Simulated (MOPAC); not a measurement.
Job for MOPAC: AM1 on H2S (SMILES S), a point of a bond scan (R = 1.074 Å).

```
AM1 1SCF PRECISE CHARGE=0 THREADS=1
H2S

S     -0.00036763 1     0.10310938 1     0.00000000 1
H     -0.77392020 1    -0.64204566 1     0.00000000 1
H      0.97319039 1    -0.82141573 1     0.00000000 1
```

Program output:

```
*******************************************************************************
 **                                                                           **
 **                              MOPAC v23.2.5                                **
 **                                                                           **
 *******************************************************************************
 ** MOPAC's Digital Object Identifier: https://doi.org/10.5281/zenodo.6511958 **
 **                                                                           **
 ** Please cite the open-source release paper for use of this MOPAC version:  **
 ** J. E. Moussa and J. J. P. Stewart (2026)                                  **
 ** MOPAC: An open-source semiempirical molecular orbital program             **
 ** J. Open Source Softw., 11(119), 8025, https://doi.org/10.21105/joss.08025 **
 *******************************************************************************

                              AM1 CALCULATION RESULTS

 *******************************************************************************
 *  AM1        - The AM1 Hamiltonian to be used
 *
 *
 *
 *                 CHARGE ON SYSTEM = 0
 *
 *
 *
 *  PRECISE    - TIGHTER CRITERIA TO BE USED
 *  1SCF       - DO 1 SCF AND THEN STOP
 *  THREADS=1  - MULTI-THREADING NOT USED
 *  T=         - A TIME OF 172800.0 SECONDS REQUESTED
 *  DUMP=N     - RESTART FILE WRITTEN EVERY 7200.0 SECONDS REQUESTED
 *******************************************************************************
AM1 1SCF PRECISE CHARGE=0 THREADS=1
 H2S

   ATOM   CHEMICAL          X               Y               Z
  NUMBER   SYMBOL      (ANGSTROMS)     (ANGSTROMS)     (ANGSTROMS)

     1       S         -0.00036763  *   0.10310938  *   0.00000000  *
     2       H         -0.77392020  *  -0.64204566  *   0.00000000  *
     3       H          0.97319039  *  -0.82141573  *   0.00000000  *



          CARTESIAN COORDINATES

    NO.       ATOM           X           Y           Z

     1         S         -0.0004      0.1031      0.0000
     2         H         -0.7739     -0.6420      0.0000
     3         H          0.9732     -0.8214      0.0000

  H: (AM1): M.J.S. DEWAR ET AL, J. AM. CHEM. SOC. 107 3902-3909 (1985)
  S: (AM1): M.J.S. DEWAR, Y-C YUAN, INORGANIC CHEMISTRY, 29, 3881:3890,  (1990)

           Empirical Formula: H2 S  =     3 atoms



      MOLECULAR POINT GROUP   :   Cs


      RHF CALCULATION, NO. OF DOUBLY OCCUPIED LEVELS = 4


 -------------------------------------------------------------------------------
 AM1 1SCF PRECISE CHARGE=0 THREADS=1
 H2S



     1SCF WAS SPECIFIED, SO BFGS WAS NOT USED
     SCF FIELD WAS ACHIEVED


                              AM1 CALCULATION
                                                       MOPAC v23.2.5 Linux




          FINAL HEAT OF FORMATION =         17.76938 KCAL/MOL =      74.34711 KJ/MOL


          COSMO AREA              =         61.10 SQUARE ANGSTROMS
          COSMO VOLUME            =         44.14 CUBIC ANGSTROMS

          IONIZATION POTENTIAL    =          9.422258 EV
          HOMO LUMO ENERGIES (EV) =         -9.422  1.029
          NO. OF FILLED LEVELS    =          4
          MOLECULAR WEIGHT        =         34.0758         POINT GROUP:  Cs

          MOLECULAR DIMENSIONS (Angstroms)

            Atom       Atom       Distance
            H     3    H     2     1.75629
            H     2    S     1     0.82026
            S     1    H     2     0.00000


          SCF CALCULATIONS        =          1





   ATOM   CHEMICAL          X               Y               Z
  NUMBER   SYMBOL      (ANGSTROMS)     (ANGSTROMS)     (ANGSTROMS)

     1       S         -0.00036763  *   0.10310938  *   0.00000000  *
     2       H         -0.77392020  *  -0.64204566  *   0.00000000  *
     3       H          0.97319039  *  -0.82141573  *   0.00000000  *

                             CARTESIAN COORDINATES

   1    S       -0.000367630     0.103109380     0.000000000
   2    H       -0.773920200    -0.642045660     0.000000000
   3    H        0.973190390    -0.821415730     0.000000000


           Empirical Formula: H2 S  =     3 atoms



      MOLECULAR POINT GROUP   :   Cs


                  EIGENVALUES
 -21.01007 -15.63080 -12.21750  -9.42226   1.02874   1.81569


              NET ATOMIC CHARGES AND DIPOLE CONTRIBUTIONS

  ATOM NO.   TYPE          CHARGE      No. of ELECS.   s-Pop       p-Pop
    1          S           0.028774        5.9712     1.85234     4.11889
    2          H          -0.068662        1.0687     1.06866
    3          H           0.039888        0.9601     0.96011
 DIPOLE           X         Y         Z       TOTAL
 POINT-CHG.     0.442     0.069     0.000     0.447
 HYBRID        -0.265    -1.671    -0.000     1.692
 SUM            0.177    -1.603    -0.000     1.612


          ATOMIC ORBITAL ELECTRON POPULATIONS

     Atom    s        px        py        pz
    1  S   1.85234   1.03405   1.08484   2.00000
    2  H   1.06866
    3  H   0.96011

 **********************
 *                    *
 * JOB ENDED NORMALLY *
 *                    *
 **********************




 == MOPAC DONE ==
```

The run finished.

Cost: about 0.020 core-seconds (a rough figure).
